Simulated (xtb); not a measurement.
xtb input (GFN1-xTB):

```bash
xtb mol.xyz --gfn 1 --sp --chrg 0 --uhf 2
```
mol.xyz:
```
3

Si     0.00223457    -0.00101284     0.09492492
H      0.00260731     1.28256971    -0.65129472
H     -0.03389125    -1.26838990    -0.67765412
```

Output:

```
-----------------------------------------------------------
     |                   =====================                   |
     |                           x T B                           |
     |                   =====================                   |
     |                         S. Grimme                         |
     |          Mulliken Center for Theoretical Chemistry        |
     |                    University of Bonn                     |
      -----------------------------------------------------------

   xtb is free software: you can redistribute it and/or modify it under
   the terms of the GNU Lesser General Public License as published by
   the Free Software Foundation, either version 3 of the License, or
   (at your option) any later version.

   xtb is distributed in the hope that it will be useful,
   but WITHOUT ANY WARRANTY; without even the implied warranty of
   MERCHANTABILITY or FITNESS FOR A PARTICULAR PURPOSE.  See the
   GNU Lesser General Public License for more details.

   Cite this work as:
   * C. Bannwarth, E. Caldeweyher, S. Ehlert, A. Hansen, P. Pracht,
     J. Seibert, S. Spicher, S. Grimme, WIREs Comput. Mol. Sci., 2020, 11,
     e01493. DOI: 10.1002/wcms.1493

   for GFN2-xTB:
   * C. Bannwarth, S. Ehlert and S. Grimme., J. Chem. Theory Comput., 2019,
     15, 1652-1671. DOI: 10.1021/acs.jctc.8b01176
   for GFN1-xTB:
   * S. Grimme, C. Bannwarth, P. Shushkov, J. Chem. Theory Comput., 2017,
     13, 1989-2009. DOI: 10.1021/acs.jctc.7b00118
   for GFN0-xTB:
   * P. Pracht, E. Caldeweyher, S. Ehlert, S. Grimme, ChemRxiv, 2019, preprint.
     DOI: 10.26434/chemrxiv.8326202.v1
   for GFN-FF:
   * S. Spicher and S. Grimme, Angew. Chem. Int. Ed., 2020, 59, 15665-15673.
     DOI: 10.1002/anie.202004239

   for ALPB and GBSA implicit solvation:
   * S. Ehlert, M. Stahn, S. Spicher, S. Grimme, J. Chem. Theory Comput.,
     2021, 17, 4250-4261. DOI: 10.1021/acs.jctc.1c00471

   for ddCOSMO and CPCM-X implicit solvation:
   * M. Stahn, S. Ehlert, S. Grimme, J. Phys. Chem. A,
     2023, XX, XXXX-XXXX. DOI: 10.1021/acs.jpca.3c04382

   for DFT-D4:
   * E. Caldeweyher, C. Bannwarth and S. Grimme, J. Chem. Phys., 2017,
     147, 034112. DOI: 10.1063/1.4993215
   * E. Caldeweyher, S. Ehlert, A. Hansen, H. Neugebauer, S. Spicher,
     C. Bannwarth and S. Grimme, J. Chem. Phys., 2019, 150, 154122.
     DOI: 10.1063/1.5090222
   * E. Caldeweyher, J.-M. Mewes, S. Ehlert and S. Grimme, Phys. Chem. Chem. Phys.
     2020, 22, 8499-8512. DOI: 10.1039/D0CP00502A

   for sTDA-xTB:
   * S. Grimme and C. Bannwarth, J. Chem. Phys., 2016, 145, 054103.
     DOI: 10.1063/1.4959605

   in the mass-spec context:
   * V. Asgeirsson, C. Bauer and S. Grimme, Chem. Sci., 2017, 8, 4879.
     DOI: 10.1039/c7sc00601b
   * J. Koopman and S. Grimme, ACS Omega 2019, 4, 12, 15120-15133.
     DOI: 10.1021/acsomega.9b02011

   for metadynamics refer to:
   * S. Grimme, J. Chem. Theory Comput., 2019, 155, 2847-2862
     DOI: 10.1021/acs.jctc.9b00143

   for SPH calculations refer to:
   * S. Spicher and S. Grimme, J. Chem. Theory Comput., 2021, 17, 1701-1714
     DOI: 10.1021/acs.jctc.0c01306

   for ONIOM refer to:
   * C. Plett, A. Katbashev, S. Ehlert, S. Grimme, M. Bursch,
     Phys. Chem. Chem. Phys., 2023, 25, 17860-17868. DOI: 10.1039/D3CP02178E

   for DIPRO refer to:
   * J. Kohn, N. Gildemeister, S. Grimme, D. Fazzi, A. Hansen,
     J. Chem. Phys., 2023, just accepted.

   for PTB refer to:
   * S. Grimme, M. Mueller, A. Hansen, J. Chem. Phys., 2023, 158, 124111.
     DOI: 10.1063/5.0137838

   with help from (in alphabetical order)
   P. Atkinson, C. Bannwarth, F. Bohle, G. Brandenburg, E. Caldeweyher
   M. Checinski, S. Dohm, S. Ehlert, S. Ehrlich, I. Gerasimov, C. Hölzer
   A. Katbashev, J. Kohn, J. Koopman, C. Lavigne, S. Lehtola, F. März, M. Müller,
   F. Musil, H. Neugebauer, J. Pisarek, C. Plett, P. Pracht, F. Pultar,
   J. Seibert, P. Shushkov, S. Spicher, M. Stahn, M. Steiner, T. Strunk,
   J. Stückrath, T. Rose, and J. Unsleber

   ID    Z sym.   atoms
    1   14 Si     1
    2    1 H      2, 3

           -------------------------------------------------
          |                Calculation Setup                |
           -------------------------------------------------

           -------------------------------------------------
          |                 G F N 1 - x T B                 |
           -------------------------------------------------

        Reference                      10.1021/acs.jctc.7b00118
      * Hamiltonian:
        H0-scaling (s, p, d)           1.850000    2.250000    2.000000
        zeta-weighting                 0.000000
      * Dispersion:
        s8                             2.400000
        a1                             0.630000
        a2                             5.000000
        s9                             0.000000
      * Repulsion:
        kExp                           1.500000
        rExp                           1.000000
      * Coulomb:
        alpha                          2.000000
        third order                    atomic
        anisotropic                    false
      * Halogen bond correction:
        rad-scale                      1.300000
        damping                        0.440000

          ...................................................
          :                      SETUP                      :
          :.................................................:
          :  # basis functions                  14          :
          :  # atomic orbitals                  13          :
          :  # shells                            7          :
          :  # electrons                         6          :
          :  # halogen bonds                     0          :
          :  max. iterations                   250          :
          :  Hamiltonian                  GFN1-xTB          :
          :  restarted?                      false          :
          :  GBSA solvation                  false          :
          :  PC potential                    false          :
          :  electronic temp.          300.0000000     K    :
          :  accuracy                    1.0000000          :
          :  -> integral cutoff          0.2500000E+02      :
          :  -> integral neglect         0.1000000E-07      :
          :  -> SCF convergence          0.1000000E-05 Eh   :
          :  -> wf. convergence          0.2000000E-04 e    :
          :  Broyden damping             0.4000000          :
          :  net charge                          0          :
          :  unpaired electrons                  2          :
          ...................................................

 iter      E             dE          RMSdq      gap      omega  full diag
   1     -2.7482840 -0.274828E+01  0.344E+00    2.72       0.0  T
   2     -2.7507367 -0.245278E-02  0.181E+00    2.47       1.0  T
   3     -2.7510773 -0.340619E-03  0.287E-01    2.26       1.0  T
   4     -2.7511110 -0.336396E-04  0.556E-02    2.28       1.0  T
   5     -2.7511113 -0.283394E-06  0.124E-02    2.28       4.7  T
   6     -2.7511113 -0.372714E-08  0.518E-05    2.29    1113.9  T
   7     -2.7511113 -0.228706E-12  0.232E-06    2.29   24903.3  T

   *** convergence criteria satisfied after 7 iterations ***

         #    Occupation            Energy/Eh            Energy/eV
      -------------------------------------------------------------
         1        2.0000           -0.6248880             -17.0041
         2        2.0000           -0.4904751             -13.3465
         3        1.0000           -0.3732867             -10.1576
         4        1.0000           -0.2936242              -7.9899 (HOMO)
         5                         -0.2096505              -5.7049 (LUMO)
         6                         -0.1975580              -5.3758
         7                         -0.1357909              -3.6951
         8                         -0.1357909              -3.6951
         9                         -0.1357909              -3.6951
       ...                                ...                  ...
        13                          1.1413505              31.0577
      -------------------------------------------------------------
                  HL-Gap            0.0839737 Eh            2.2850 eV
             Fermi-level           -0.3417591 Eh           -9.2997 eV

 transition dipole moment (au) for excitation:           3           4
     X       Y       Z
  -0.6615   0.0093   0.0157  total (au/Debye):    0.662   1.682
 dE (eV)             :    2.168
 oscillator strength :  0.32891E-01

 SCC (total)                   0 d,  0 h,  0 min,  0.004 sec
 SCC setup                      ...        0 min,  0.000 sec (  2.492%)
 Dispersion                     ...        0 min,  0.000 sec (  0.768%)
 classical contributions        ...        0 min,  0.000 sec (  0.415%)
 integral evaluation            ...        0 min,  0.001 sec ( 16.323%)
 iterations                     ...        0 min,  0.001 sec ( 23.911%)
 molecular gradient             ...        0 min,  0.001 sec ( 17.492%)
 printout                       ...        0 min,  0.002 sec ( 38.229%)

         :::::::::::::::::::::::::::::::::::::::::::::::::::::
         ::                     SUMMARY                     ::
         :::::::::::::::::::::::::::::::::::::::::::::::::::::
         :: total energy              -2.736501045818 Eh    ::
         :: gradient norm              0.006917134880 Eh/a0 ::
         :: HOMO-LUMO gap              2.285039525076 eV    ::
         ::.................................................::
         :: SCC energy                -2.751111276003 Eh    ::
         :: -> electrostatic           0.003396089631 Eh    ::
         :: repulsion energy           0.014935798655 Eh    ::
         :: dispersion energy         -0.000325568470 Eh    ::
         :: halogen bond corr.         0.000000000000 Eh    ::
         :: add. restraining           0.000000000000 Eh    ::
         :: total charge               0.000000000000 e     ::
         :::::::::::::::::::::::::::::::::::::::::::::::::::::

           -------------------------------------------------
          |                Property Printout                |
           -------------------------------------------------

    * Orbital Energies and Occupations

         #    Occupation            Energy/Eh            Energy/eV
      -------------------------------------------------------------
         1        2.0000           -0.6248880             -17.0041
         2        2.0000           -0.4904751             -13.3465
         3        1.0000           -0.3732867             -10.1576
         4        1.0000           -0.2936242              -7.9899 (HOMO)
         5                         -0.2096505              -5.7049 (LUMO)
         6                         -0.1975580              -5.3758
         7                         -0.1357909              -3.6951
         8                         -0.1357909              -3.6951
         9                         -0.1357909              -3.6951
        10                         -0.0819001              -2.2286
        11                         -0.0537218              -1.4618
        12                          0.7823736              21.2895
        13                          1.1413505              31.0577
      -------------------------------------------------------------
                  HL-Gap            0.0839737 Eh            2.2850 eV
             Fermi-level           -0.3417591 Eh           -9.2997 eV

  Mulliken/CM5 charges         n(s)   n(p)   n(d)
     1Si    0.03694 -0.12222   1.560  2.208  0.194
     2H    -0.01847  0.06111   1.018  0.000  0.000
     3H    -0.01847  0.06111   1.018  0.000  0.000

Wiberg/Mayer (AO) data.
largest (>0.10) Wiberg bond orders for each atom

 ---------------------------------------------------------------------------
Note: The following floating-point exceptions are signalling: IEEE_DENORMAL
normal termination of xtb
     #   Z sym  total        # sym  WBO       # sym  WBO       # sym  WBO
 ---------------------------------------------------------------------------
     1  14 Si   1.880 --     2 H    0.940     3 H    0.940
     2   1 H    1.003 --     1 Si   0.940
     3   1 H    1.003 --     1 Si   0.940
 ---------------------------------------------------------------------------

Topologies differ in total number of bonds
Writing topology from bond orders to xtbtopo.mol

 dipole moment from electron density (au)
     X       Y       Z
   0.0028  -0.0013   0.1208  total (Debye):    0.307

           -------------------------------------------------
          | TOTAL ENERGY               -2.736501045818 Eh   |
          | GRADIENT NORM               0.006917134880 Eh/α |
          | HOMO-LUMO GAP               2.285039525076 eV   |
           -------------------------------------------------

------------------------------------------------------------------------
------------------------------------------------------------------------
 total:
 SCF:
```
